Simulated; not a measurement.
# MgSi (singlet): one geometry, many settings at distance Si1–Mg2 = 2.532 Å

What do other methods and options give for MgSi (singlet) at this geometry, and how long do they take?

Program: an electronic-structure code, Gaussian basis. Level of theory: the settings change from run to run. These are calculated values, not measurements.

40 further runs of the same task are left out: 24 for a known fault of the program, 11 that didn't finish, 5 set aside as unsound or not needed.

### Step 1. What is computed

The geometry derives from a PBE0/def2-TZVP stationary point (not a proven minimum). One bond is set to the value named and the two fragments are kept rigid.

2 atoms, charge 0, spin multiplicity 1.

Atoms are counted from 1 here; the program's logs count them from 0.

Bond lengths: Si1–Mg2 2.532 Å.

Geometry (Å):

```xyz
2

Si    0.00000    0.00000    0.00000
Mg    0.00000    0.00000    2.53240
```

### Step 2. CCSDT on UHF/STO-3G

The input, in.yaml:

```yaml
crystal:
  periodic: [false, false, false]
  atoms:
    - {symbol: Si, position_ang: [0.000000, 0.000000, 0.000000]}
    - {symbol: Mg, position_ang: [0.000000, 0.000000, 2.532400]}
basis:
  gaussian: {orbitals: STO-3G}
magnetization: {spin_polarized: true, initial_magnetization: 0}
correlation: {method: ccsdt, electrons: outside_noble_gas, diis_vectors: 12}
scf: {lower_state_search: full}
output: {forces: true}
```

Run with:

```console
$ dft run in.yaml --threads 1 --pin off --events-out ev --progress --plain --max-ram 2393MiB
```

What it wrote:

```text
Functional definition: HF
  name "HF"
  cite "Fock, Z. Phys. 61, 126 (1930) doi:10.1007/BF01340294"
  parent pbe
  exchange = exact_x
  correlation = 0
281 factors; integrals over basis functions are off by at most 7.0e-8 eV
mean field evaluation 1: about -13127.6792 eV, gradient 4.3e0 eV
mean field evaluation 2: about -13127.6869 eV, gradient 4.4e0 eV
mean field evaluation 4: about -13127.8559 eV, gradient 4.5e-2 eV
mean field evaluation 8: about -13127.8559 eV, gradient 2.6e-6 eV
mean field evaluation 16: about -13129.0208 eV, gradient 1.7e0 eV
mean field evaluation 32: about -13129.3211 eV, gradient 4.5e-1 eV
mean field evaluation 64: about -13127.8559 eV, gradient 9.3e-7 eV
mean field evaluation 96: about -13127.8559 eV, gradient 4.6e-6 eV
mean field evaluation 128: about -13129.1020 eV, gradient 3.9e-1 eV
mean field evaluation 160: about -13129.0457 eV, gradient 2.5e-4 eV
mean field evaluation 192: about -13129.0457 eV, gradient 4.2e-6 eV
mean field evaluation 224: about -13125.3946 eV, gradient 8.3e-3 eV
mean field evaluation 256: about -13129.0457 eV, gradient 6.2e-2 eV
mean field evaluation 288: about -13129.3265 eV, gradient 1.6e-3 eV
mean field evaluation 320: about -13128.6388 eV, gradient 2.9e0 eV
mean field evaluation 352: about -13127.9000 eV, gradient 9.6e-2 eV
mean field evaluation 384: about -13127.5307 eV, gradient 9.6e-2 eV
mean field evaluation 416: about -13129.2870 eV, gradient 3.8e-2 eV
mean field evaluation 448: about -13127.4886 eV, gradient 1.3e0 eV
mean field evaluation 480: about -13129.0461 eV, gradient 1.2e-1 eV
mean field evaluation 512: about -13127.5309 eV, gradient 3.9e-4 eV
mean field evaluation 544: about -13122.9714 eV, gradient 7.3e0 eV
mean field evaluation 576: about -13124.9331 eV, gradient 1.5e-3 eV
mean field evaluation 608: about -13129.0462 eV, gradient 1.0e-1 eV
mean field evaluation 640: about -13127.8559 eV, gradient 2.6e-4 eV
mean field evaluation 672: about -13125.3946 eV, gradient 2.8e-4 eV
mean field evaluation 704: about -13129.2700 eV, gradient 1.3e0 eV
mean field evaluation 736: about -13128.9323 eV, gradient 2.2e0 eV
mean field evaluation 768: about -13127.9004 eV, gradient 1.1e-3 eV
mean field evaluation 800: about -13123.4614 eV, gradient 9.7e0 eV
mean field evaluation 832: about -13123.9891 eV, gradient 2.2e-2 eV
mean field evaluation 864: about -13125.3942 eV, gradient 1.1e-1 eV
mean field evaluation 896: about -13127.4606 eV, gradient 2.0e-1 eV
mean field -13129.32651053 eV, -482.4938498850 hartree, gradient 5.6e-6 eV, S^2 1.246204; 24 other end points of the search recorded, 0 dependent functions left out
determinant -13129.32651053 eV, -482.4938498850 hartree, with singles and doubles -13130.97450996 eV, -482.5544127467 hartree
determinant -13129.04572150 eV, -482.4835310781 hartree, with singles and doubles -13130.20219574 eV, -482.5260307227 hartree
determinant -13127.90038512 eV, -482.4414407427 hartree, with singles and doubles -13129.69060610 eV, -482.5072301504 hartree
determinant -13127.85593062 eV, -482.4398070700 hartree, with singles and doubles -13129.69576302 eV, -482.5074196634 hartree
determinant -13127.53093761 eV, -482.4278637969 hartree, with singles and doubles -13127.90649813 eV, -482.4416653915 hartree
determinant -13129.28708764 eV, -482.4924011204 hartree, with singles and doubles -13131.04935032 eV, -482.5571630793 hartree
10 core orbitals not correlated: weight in the atoms' cores, before any rotation towards them, 1.000 or more for the frozen orbitals, at most 0.000 for the correlated occupied ones
reference -13129.32651053 eV, -482.4938498850 hartree; 3, 3 occupied and 5, 5 virtual orbitals, 281 factors
second order -0.66518200 eV of doubles, -0.00000000 eV of singles
cycle   1  -0.93930398 eV  change   -2.7e-1 eV  update   8.4e-2
cycle   2  -1.26596321 eV  change   -3.3e-1 eV  update   6.5e-2
cycle   3  -1.44696654 eV  change   -1.8e-1 eV  update   4.7e-2
cycle   4  -1.54993169 eV  change   -1.0e-1 eV  update   3.7e-2
cycle   5  -1.67657136 eV  change   -1.3e-1 eV  update   3.2e-2
cycle   6  -1.81381232 eV  change   -1.4e-1 eV  update   2.9e-2
cycle   7  -2.07374897 eV  change   -2.6e-1 eV  update   2.4e-2
cycle   8  -2.15383539 eV  change   -8.0e-2 eV  update   1.5e-2
cycle   9  -2.15031243 eV  change    3.5e-3 eV  update   8.3e-3
cycle  10  -2.19176682 eV  change   -4.1e-2 eV  update   5.6e-3
cycle  11  -2.18704545 eV  change    4.7e-3 eV  update   3.5e-3
cycle  12  -2.18963716 eV  change   -2.6e-3 eV  update   2.1e-3
cycle  13  -2.18947669 eV  change    1.6e-4 eV  update   1.1e-3
cycle  14  -2.19447248 eV  change   -5.0e-3 eV  update   6.7e-4
cycle  15  -2.19243139 eV  change    2.0e-3 eV  update   3.4e-4
cycle  16  -2.19258285 eV  change   -1.5e-4 eV  update   1.9e-4
cycle  17  -2.19238333 eV  change    2.0e-4 eV  update   1.6e-4
cycle  18  -2.19240359 eV  change   -2.0e-5 eV  update   1.2e-4
cycle  19  -2.19222006 eV  change    1.8e-4 eV  update   7.4e-5
cycle  20  -2.19214291 eV  change    7.7e-5 eV  update   3.8e-5
cycle  21  -2.19210502 eV  change    3.8e-5 eV  update   3.3e-5
cycle  22  -2.19211747 eV  change   -1.2e-5 eV  update   2.6e-5
cycle  23  -2.19214422 eV  change   -2.7e-5 eV  update   1.8e-5
cycle  24  -2.19215400 eV  change   -9.8e-6 eV  update   1.2e-5
cycle  25  -2.19216331 eV  change   -9.3e-6 eV  update   9.4e-6
cycle  26  -2.19217031 eV  change   -7.0e-6 eV  update   7.1e-6
cycle  27  -2.19218865 eV  change   -1.8e-5 eV  update   5.1e-6
cycle  28  -2.19219324 eV  change   -4.6e-6 eV  update   1.2e-6
cycle  29  -2.19219644 eV  change   -3.2e-6 eV  update   6.3e-7
cycle  30  -2.19219795 eV  change   -1.5e-6 eV  update   3.2e-7
cycle  31  -2.19219765 eV  change    3.0e-7 eV  update   4.4e-7
cycle  32  -2.19219736 eV  change    3.0e-7 eV  update   3.3e-7
cycle  33  -2.19219630 eV  change    1.1e-6 eV  update   3.3e-7
cycle  34  -2.19219519 eV  change    1.1e-6 eV  update   1.7e-7
cycle  35  -2.19219516 eV  change    3.6e-8 eV  update   8.3e-8
cycle  36  -2.19219537 eV  change   -2.1e-7 eV  update   7.2e-8
WARN: the results are in doubt because among natural orbitals full CI differs from the method by +1.564 eV
the calculation of the forces begins
Total energy: -13131.51870590 eV, -482.5744115788 hartree
Atom 0 at     0.000000     0.000000     0.000000 Å, force     0.000000     0.000000     1.394612 eV/Å
Atom 1 at     0.000000     0.000000     2.532400 Å, force     0.000000    -0.000000    -1.394612 eV/Å
Dipole moment:     0.000000    -0.000000     0.798341 e Å
In doubt: among natural orbitals full CI differs from the method by +1.564 eV
```

It took 1.6 s on 1 thread of Arm Neoverse V2, shared host.

From the report: ⟨S²⟩ of the determinant 1.246 (pure singlet: 0.00); correlation -2.1922 eV; T1 0.084; largest double amplitude 0.97. The determinant is far from a pure spin state, so its energy mixes those of several spin states (harmless only where they are near-degenerate, as at dissociation). The program marks this result as in doubt; its last lines say why.

### Step 3. MP2 on RHF/cc-pVDZ

The input, in.yaml:

```yaml
crystal:
  periodic: [false, false, false]
  atoms:
    - {symbol: Si, position_ang: [0.000000, 0.000000, 0.000000]}
    - {symbol: Mg, position_ang: [0.000000, 0.000000, 2.532400]}
basis:
  gaussian: {orbitals: cc-pVDZ}
magnetization: {spin_polarized: false}
correlation: {method: mp2, electrons: all}
output: {forces: true}
```

Launched as before.

What it wrote:

```text
Functional definition: HF
  name "HF"
  cite "Fock, Z. Phys. 61, 126 (1930) doi:10.1007/BF01340294"
  parent pbe
  exchange = exact_x
  correlation = 0
349 factors; integrals over basis functions are off by at most 7.9e-4 eV
mean field evaluation 1: about -13290.1418 eV, gradient 4.3e0 eV
mean field evaluation 2: about -13290.1505 eV, gradient 4.3e0 eV
mean field evaluation 4: about -13290.2907 eV, gradient 5.1e-1 eV
mean field evaluation 8: about -13290.2946 eV, gradient 4.0e-2 eV
mean field evaluation 16: about -13284.9333 eV, gradient 2.9e0 eV
mean field evaluation 32: about -13290.2943 eV, gradient 1.3e-1 eV
mean field evaluation 64: about -13289.8640 eV, gradient 5.6e0 eV
mean field evaluation 96: about -13290.3001 eV, gradient 9.9e-3 eV
mean field -13290.29469997 eV, -488.4093217385 hartree, gradient 8.6e-7 eV, S^2 0.000000; 7 other end points of the search recorded, 0 dependent functions left out; unrestricted orbitals would lower it
unrestricted determinant -13291.76928077 eV, -488.4635115836 hartree, S^2 1.6933
reference -13290.29469997 eV, -488.4093217385 hartree; 13, 13 occupied and 23, 23 virtual orbitals, 349 factors
second order -3.02165481 eV of doubles, -0.00000000 eV of singles
the calculation of the forces begins
Total energy: -13293.31635478 eV, -488.5203655048 hartree
Atom 0 at     0.000000     0.000000     0.000000 Å, force     0.000000     0.000000     0.061071 eV/Å
Atom 1 at     0.000000     0.000000     2.532400 Å, force    -0.000000     0.000000    -0.061071 eV/Å
Dipole moment:     0.000000    -0.000000     0.699811 e Å
```

Wall time 0.66 s (1 thread of Arm Neoverse V2, shared host).

### Step 4. BCCD(T)/cc-pVDZ

The input, in.yaml:

```yaml
crystal:
  periodic: [false, false, false]
  atoms:
    - {symbol: Si, position_ang: [0.000000, 0.000000, 0.000000]}
    - {symbol: Mg, position_ang: [0.000000, 0.000000, 2.532400]}
basis:
  gaussian: {orbitals: cc-pVDZ}
magnetization: {spin_polarized: true, initial_magnetization: 0}
hamiltonian: {xc: {name: r2SCAN}}
correlation: {method: bccd_t, electrons: outside_noble_gas}
scf: {lower_state_search: off}
output: {forces: true}
```

Launched as before.

What it wrote:

```text
Functional definition: r2SCAN
  name "r2SCAN"
  cite "Furness, Kaplan, Ning, Perdew & Sun, J. Phys. Chem. Lett. 11, 8208 (2020) doi:10.1021/acs.jpclett.0c02405"
  cite "Furness, Kaplan, Ning, Perdew & Sun, J. Phys. Chem. Lett. 11, 9248 (2020) doi:10.1021/acs.jpclett.0c03077"
  parent r2scan
  parameter k0 = 0.174
  parameter k1 = 0.065
  parameter a1 = 4.9479
  exchange = r2scan_x(k0 = k0, k1 = k1, a1 = a1)
  correlation = r2scan_c
these checks for a lower state are left out or cut short: starts, cluster_reference, orbital_swaps, neighbouring_geometries, increment
349 factors; integrals over basis functions are off by at most 7.9e-4 eV
mean field evaluation 1: about -13313.5576 eV, gradient 1.3e1 eV
mean field evaluation 2: about -13313.5553 eV, gradient 1.3e1 eV
mean field evaluation 4: about -13316.0266 eV, gradient 6.1e0 eV
mean field evaluation 8: about -13316.4934 eV, gradient 1.2e0 eV
mean field evaluation 16: about -13317.5146 eV, gradient 7.3e-3 eV
mean field -13317.51516605 eV, -489.4096554162 hartree, gradient 1.9e-6 eV, S^2 1.015032; 0 other end points of the search recorded, 0 dependent functions left out
10 core orbitals not correlated: weight in the atoms' cores, before any rotation towards them, 1.000 or more for the frozen orbitals, at most 0.000 for the correlated occupied ones
reference -13291.19721656 eV, -488.4424886117 hartree; 3, 3 occupied and 23, 23 virtual orbitals, 349 factors
second order -2.54232928 eV of doubles, -0.09764242 eV of singles
cycle   1  -2.97603300 eV  change   -3.4e-1 eV  update   8.2e-2
cycle   2  -3.15876688 eV  change   -1.8e-1 eV  update   3.9e-2
cycle   3  -3.21221044 eV  change   -5.3e-2 eV  update   2.3e-2
cycle   4  -3.22677668 eV  change   -1.5e-2 eV  update   1.7e-2
cycle   5  -3.24497518 eV  change   -1.8e-2 eV  update   1.3e-2
cycle   6  -3.26412393 eV  change   -1.9e-2 eV  update   9.1e-3
cycle   7  -3.27281182 eV  change   -8.7e-3 eV  update   4.5e-3
cycle   8  -3.27666830 eV  change   -3.9e-3 eV  update   2.2e-3
cycle   9  -3.27765529 eV  change   -9.9e-4 eV  update   1.3e-3
cycle  10  -3.27780297 eV  change   -1.5e-4 eV  update   7.2e-4
cycle  11  -3.27801700 eV  change   -2.1e-4 eV  update   3.5e-4
cycle  12  -3.27797605 eV  change    4.1e-5 eV  update   1.4e-4
cycle  13  -3.27789867 eV  change    7.7e-5 eV  update   7.0e-5
cycle  14  -3.27785269 eV  change    4.6e-5 eV  update   3.3e-5
cycle  15  -3.27786350 eV  change   -1.1e-5 eV  update   1.6e-5
cycle  16  -3.27785990 eV  change    3.6e-6 eV  update   8.2e-6
cycle  17  -3.27786316 eV  change   -3.3e-6 eV  update   3.7e-6
cycle  18  -3.27785957 eV  change    3.6e-6 eV  update   2.2e-6
cycle  19  -3.27785645 eV  change    3.1e-6 eV  update   1.5e-6
cycle  20  -3.27785480 eV  change    1.7e-6 eV  update   9.0e-7
cycle  21  -3.27785382 eV  change    9.8e-7 eV  update   4.3e-7
cycle  22  -3.27785349 eV  change    3.3e-7 eV  update   2.5e-7
cycle  23  -3.27785325 eV  change    2.4e-7 eV  update   1.5e-7
cycle  24  -3.27785325 eV  change   -1.4e-9 eV  update   6.5e-8
cycle  25  -3.27785324 eV  change    1.5e-8 eV  update   4.5e-8
cycle  26  -3.27785319 eV  change    4.1e-8 eV  update   3.4e-8
cycle  27  -3.27785325 eV  change   -5.9e-8 eV  update   3.8e-8
cycle  28  -3.27785324 eV  change    1.2e-8 eV  update   3.1e-8
cycle  29  -3.27785324 eV  change    5.1e-9 eV  update   2.8e-8
cycle  30  -3.27785323 eV  change    3.1e-9 eV  update   1.9e-8
cycle  31  -3.27785324 eV  change   -1.5e-9 eV  update   2.2e-8
cycle   1  -3.27785315 eV  update   1.1e-7
cycle   2  -3.27785317 eV  change   -2.1e-8 eV  update   5.7e-8
cycle   3  -3.27785317 eV  change   -6.8e-9 eV  update   3.5e-8
cycle   4  -3.27785319 eV  change   -1.8e-8 eV  update   2.6e-8
cycle   5  -3.27785321 eV  change   -2.2e-8 eV  update   1.9e-8
cycle   6  -3.27785323 eV  change   -1.2e-8 eV  update   1.4e-8
cycle   7  -3.27785324 eV  change   -1.3e-8 eV  update   1.0e-8
cycle   8  -3.27785324 eV  change   -5.7e-9 eV  update   6.4e-9
cycle   9  -3.27785325 eV  change   -2.3e-9 eV  update   3.7e-9
perturbative correction -0.25450782 eV, -0.0093529899 hartree
the calculation of the forces begins
Total energy: -13294.72957763 eV, -488.5723004865 hartree
Atom 0 at     0.000000     0.000000     0.000000 Å, force     0.000000    -0.000000    -0.293336 eV/Å
Atom 1 at     0.000000     0.000000     2.532400 Å, force     0.000000     0.000000     0.293336 eV/Å
Dipole moment:     0.000000    -0.000000     0.623068 e Å
Checks for a lower state left out: starts, cluster_reference, orbital_swaps, neighbouring_geometries, increment
```

Wall time 9 s (1 thread of Arm Neoverse V2, shared host).

From the report: ⟨S²⟩ of the determinant 1.015 (pure singlet: 0.00); correlation -3.5324 eV; largest double amplitude 0.21. The determinant is far from a pure spin state, so its energy mixes those of several spin states (harmless only where they are near-degenerate, as at dissociation).

[end of part 1 of 2]
